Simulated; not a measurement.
Ladder of methods for the work function of the (100) face of fcc Pd

Reference value: 5.48 ± 0.2 eV (measured, temperature not stated, our sources range from 5.30 to 5.65; as tabulated in Patra et al. (2017), arXiv:1702.08515).

| level (code) | value (eV) | difference (eV) |
|---|---|---|
| LDA | 5.51 | +0.030 |
| PBE | 5.07 | -0.41 |
| PBEsol | 5.21 | -0.27 |
| r²SCAN | 5.07 | -0.41 |
| HSE06 | 5.18 | -0.30 |

Once the reference is moved by up to 0.23 eV (a margin picked here for doubts on the reference and the settings, and for temperature and zero-point motion) and values within 0.033 eV count as equal, the nearest can be LDA (+0.030 eV), PBEsol (-0.27 eV) or HSE06 (-0.30 eV). Within the reference's own bar: LDA.

Computed faces are unreconstructed. HSE06: exact exchange on metals is sensitive to the k mesh and can open a false gap. HSE06: the run warned that the count of filled bands differs between k points. Values are at the level's own equilibrium cell; HSE06 at the r²SCAN cell. The program's density-functional and Hartree–Fock values are scalar-relativistic unless marked +SOC, with PAW data made under PBE.

Differences are worked out from the printed values.

The program is a first-principles code.
